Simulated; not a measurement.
# CoSi2: computed property card

CoSi₂:
```xyz
3
Lattice="0.0000 2.6563 2.6563 2.6563 0.0000 2.6563 2.6563 2.6563 0.0000" Properties=species:S:1:pos:R:3 pbc="T T T"
Co     0.0000     0.0000     0.0000
Si     3.9845     3.9845     3.9845
Si     1.3282     1.3282     1.3282
```

Space group Fm-3m (No. 225), fluorite or antifluorite type; conventional cell a = b = c = 5.313 Å, α = β = γ = 90.00°.

Method: the unnamed program at the PBEsol level (PAW). The cell and atoms are relaxed at this level. Other levels are named where they apply.

**Cell and energy**

| Quantity | Result |
|---|---|
| Volume per atom | 12.50 Å³ |
| Density | 5.10 g/cm³ |
| Formation energy from the elements (no fitted shifts) | -0.58 eV/atom |

**Electronic structure**

| Property | Result |
|---|---|
| Electronic character | metallic (no gap) |
| Density of states at the Fermi level | 0.34 states/eV per atom (mean over ±0.08 eV) |

**Mechanics**

| Quantity | Result |
|---|---|
| Bulk modulus (Birch–Murnaghan fit) | 194 GPa |
| Pressure derivative B′ | 4.5 |
| Elastic constants (relaxed ions, GPa) | C11 = 262, C12 = 161, C44 = 95.3 |
| Mechanical stability | stable (all eigenvalues of C positive) |
| Hill bulk and shear moduli | 195 and 74.0 GPa |
| Young's modulus | 197 GPa |
| Poisson's ratio | 0.33 |
| Debye temperature from the elastic constants | 548 K |

**Phonons**

| Quantity | Value |
|---|---|
| Highest zone-centre frequency | 10.28 THz |
| Zone-centre stability | no imaginary mode at Γ |

Measured values beside these (the calculation is for a static lattice, so differences also hold thermal and zero-point effects unless the basis says static lattice):

| quantity | measured | PBEsol | basis and source |
|---|---|---|---|
| a (Å) | 5.365 | 5.313 | room temperature; as given in Ganesh Hegde, R. Chris Bowen, Applied Physics Letters (2014), arXiv:1405.1317 |
| ΔH_f (eV/atom) | -0.36 | -0.58 | room temperature; 298 K; as given in Amanda Wang, Ryan Kingsbury, Matthew McDermott et al., Scientific Reports (2021), doi:10.1038/s41598-021-94550-5 |

The PBEsol relaxation kept the symmetry of its start. The run is not spin-polarised. As this level gives no gap, shear constants depend on the k-mesh and smearing (Fermi–Dirac, 0.1 eV here). As this level gives no gap, phonon frequencies hold no LO–TO term and depend on the k-mesh and smearing (Fermi–Dirac, 0.1 eV here). The references are the lowest solids computed at this level, not always the standard phases.

Potentials: the earlier of the program's two PAW sets. The files were generated under PBE; for other functionals the program regenerates the frozen cores, and for LDA and PBEsol the local potential too.
